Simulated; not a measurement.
Problem. CaSe (rock salt, space group No. 225) is relaxed with LDA (plane waves, PAW). What lattice parameters of the conventional cell result?

Solution. a = 5.791 Å.

Problem. Is it a metal or does it have a gap at this level?

Solution. A gap of 1.71 eV, indirect.

Measured, for comparison: gap (eV) 3.85 [indirect; temperature not stated; as given in arXiv:2211.14644] against 1.71 (no spin–orbit coupling); a (Å) 5.916 [room temperature; as given in M J Lucero, T M Henderson, G E Scuseria, Journal of Physics Condensed Matter (2012), arXiv:1111.4515] against 5.791. The calculation is for a static lattice.

Space group Fm-3m (rock salt). The LDA relaxation kept the symmetry of its start; phonons on a q-mesh show no instability. Spin–orbit coupling is left out wherever it is not named.

Potentials: the later of the program's two PAW sets.
